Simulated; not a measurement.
We consider rutile GeO₂, described by PBE-D4 (PAW).

Settings: plane-wave cutoff 520 eV, 8×8×12 k mesh (along the axes of the cell as run), Fermi–Dirac smearing 0.01 eV, scalar-relativistic PAW data made under PBE.

Shape and atoms are relaxed at each volume.

The direct gap at Γ against volume; x = 100 ln(V/9.554 Å³). One gap is withheld.

```json
[
 {"V (Å³/atom)": "9.172", "x": "-4.08", "gap (eV)": "1.932"},
 {"V (Å³/atom)": "9.363", "x": "-2.02", "gap (eV)": "1.674"},
 {"V (Å³/atom)": "9.554", "x": "0.00", "gap (eV)": "1.439"},
 {"V (Å³/atom)": "9.746", "x": "1.99", "gap (eV)": "1.229"},
 {"V (Å³/atom)": "9.937", "x": "3.93", "gap (eV)": "?"}
]
```

Question: Fit a straight line to the rows shown, give the volume deformation potential and predict the withheld gap.

Answer: Means of the 4 rows: x̄ = -1.027, ȳ = 1.5685 eV. Σ(x − x̄)(y − ȳ) = -2.3718 and Σ(x − x̄)² = 20.464, so the slope is -0.1159 eV per unit of x, and dE_g/d ln V = -11.6 eV. At x = 3.93: 1.5685 + (-0.1159) × (3.93 − (-1.027)) = 0.994 eV. The run gives 1.045 eV, 0.051 eV above the line, as the curve bends the same way over all rows.

Measured, for comparison: band gap 4.68 eV (temperature not stated, no zero-point or thermal correction, direct (forbidden), UV absorption; as tabulated in Mengle et al. (2019), arXiv:1905.10301).

Spin–orbit coupling is not included.

Note: the bulk modulus comes from volumes at which shape and atoms were relaxed.
